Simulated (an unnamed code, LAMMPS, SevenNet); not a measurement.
Cubic perovskite KTaO₃, elastic constant C44

Reference value: 109 GPa (measured, temperature not stated, not corrected to a static lattice; as tabulated in arXiv:2111.11352).

```json
[
 {"level (code)": "ionic model exner1995 (shell model, LAMMPS)", "value (GPa)": "112", "cell (Å³/atom)": "12.29"},
 {"level (code)": "SevenNet-l3i5", "value (GPa)": "87.1", "cell (Å³/atom)": "13.10"},
 {"level (code)": "LDA (unnamed code)", "value (GPa)": "(withheld)", "cell (Å³/atom)": "12.35"},
 {"level (code)": "PBE (unnamed code)", "value (GPa)": "(withheld)", "cell (Å³/atom)": "13.04"},
 {"level (code)": "r²SCAN (unnamed code)", "value (GPa)": "108", "cell (Å³/atom)": "12.71"},
 {"level (code)": "HSE06 (unnamed code)", "value (GPa)": "109", "cell (Å³/atom)": "12.67"},
 {"level (code)": "PBE0 (unnamed code)", "value (GPa)": "110", "cell (Å³/atom)": "12.66"}
]
```

Question: Complete the blanks.

Answer: 
- LDA (unnamed code), value (GPa): 101
- PBE (unnamed code), value (GPa): 98.3

Differences against the reference: ionic model exner1995 +2.8 %, SevenNet-l3i5 -20 %, LDA -7.3 %, PBE -9.8 %, r²SCAN -0.9 %, HSE06 0.0 %, PBE0 +0.9 %.

Leaving aside ionic model exner1995 (such potentials are often fitted to it): The reference's temperature isn't stated, so close values are not ranked against it.

The measured value isn't corrected to a static lattice, so vibrations enter the comparison. A static lattice is as a rule stiffer than a warm one, by over a tenth in soft solids.  Density-functional levels without +SOC have no spin–orbit coupling. Each level is taken at its own relaxed cell. Cutoffs differ between the levels. The unnamed code's density-functional and Hartree–Fock values are scalar-relativistic unless marked +SOC, with PAW data made under PBE.

Empirical potentials (ionic model exner1995) are fitted to chosen data: where that held the value shown, agreement is built in, and what lay outside the fit can be far off. Machine-learned potentials (SevenNet-l3i5) are trained on DFT data: a solid inside that data is no test of them.

Differences are worked out from the printed values.
